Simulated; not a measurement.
A calculation on tetradymite Bi₂Te₃ returned lattice constant a 4.491 Å, lattice parameter c 31.055 Å, formation enthalpy -0.229 eV/atom.

For reference: lattice constant a 4.386 Å (measured, temperature not stated, no zero-point or thermal correction; as tabulated in Luo et al. (2012), arXiv:1308.1523); lattice parameter c 30.497 Å (measured, temperature not stated, no zero-point or thermal correction; as tabulated in Luo et al. (2012), arXiv:1308.1523); formation enthalpy -0.163 ± 0.004 eV/atom (measured, 298 K, copied from a table, unchecked, not corrected to a static lattice; as tabulated in Wang et al. (2021), doi:10.1038/s41598-021-94550-5).

### Question
Which level of theory produced these numbers?
(A) LDA
(B) rVV10
(C) PBE0
(D) PBEsol

### Answer
B, rVV10

The others give: PBE0 4.390 Å, 32.544 Å, -0.257 eV/atom; PBEsol 4.381 Å, 30.310 Å, -0.225 eV/atom; LDA 4.353 Å, 29.881 Å, -0.216 eV/atom.

Unless a cell is named, each level is at its own relaxed cell (LDA 32.68, PBE0 36.20, PBEsol 33.59, rVV10 36.17 Å³/atom).

Caveats: the cell comes from a level without a dispersion term, which matters for the spacing of layers, chains or molecules (PBE0, PBEsol, LDA). The program's density-functional and Hartree–Fock values are scalar-relativistic unless marked +SOC, with PAW data made under PBE.
